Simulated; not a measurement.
## Sb2Pt: computed property card

Sb2Pt:
```
CELL_PARAMETERS angstrom
      6.46429     0.00000     0.00000
      0.00000     6.46429     0.00000
      0.00000     0.00000     6.46429
ATOMIC_POSITIONS crystal
  Pt 0.00000 0.00000 0.00000
  Pt 0.50000 0.00000 0.50000
  Pt 0.50000 0.50000 0.00000
  Pt 0.00000 0.50000 0.50000
  Sb 0.37574 0.37574 0.37574
  Sb 0.12426 0.62426 0.87574
  Sb 0.87574 0.12426 0.62426
  Sb 0.62426 0.87574 0.12426
  Sb 0.62426 0.62426 0.62426
  Sb 0.87574 0.37574 0.12426
  Sb 0.12426 0.87574 0.37574
  Sb 0.37574 0.12426 0.87574
```

Space group Pa-3 (No. 205); conventional cell a = b = c = 6.4643 Å, α = β = γ = 90.00°.

Method: plane-wave PAW HSE06. Geometry: relaxed at this level of theory. Other levels are named where they apply.

Cell and energy:

```
Property               Value
---------------  -----------
Volume per atom     22.51 Å³
Density          10.78 g/cm³
```

Electronic structure:

```
Quantity                                                                                          Result
----------------------------------------  --------------------------------------------------------------
Band gap                                                                              0.11 eV (indirect)
Valence-band maximum                                             on the Γ–X line, 46 % of the way from Γ
Conduction-band minimum                                                                             at Γ
Smallest direct gap on the standard path                                                         0.38 eV
Gap with spin–orbit coupling              0.16 eV (at the special points and the edges found without it)
```

Mechanics:

```
Item                                 Result
----------------------------------  -------
Bulk modulus (Birch–Murnaghan fit)  125 GPa
Pressure derivative B′                  5.1
```

Charges:

```
Property                      Value
-------------  --------------------
Bader charges  Pt -0.93, Sb +0.47 e
```

Measured values beside these (the calculation is for a static lattice, so differences also hold thermal and zero-point effects unless the basis says static lattice):

| quantity | measured | HSE06 | basis and source |
|---|---|---|---|
| gap (eV) | 0.11 | 0.11 (0.16 with spin–orbit coupling) | 0 K or low temperature; as given in Y. Saeed, N. Singh, D. Parker et al., Journal of Applied Physics (2013), arXiv:1402.4256 |
| a (Å) | 6.440 | 6.464 | temperature not stated; as given in Y. Saeed, N. Singh, D. Parker et al., Journal of Applied Physics (2013), arXiv:1402.4256 |

The HSE06 relaxation kept the symmetry of its start. The run is not spin-polarised. The hybrid was solved on a coarse mesh, the path and, where they were found, the r²SCAN edge points; its band edges are the extreme levels among these. Scalar-relativistic: spin–orbit coupling is off unless named, which matters more the heavier the elements.

Potentials: the later of the program's two PAW sets.
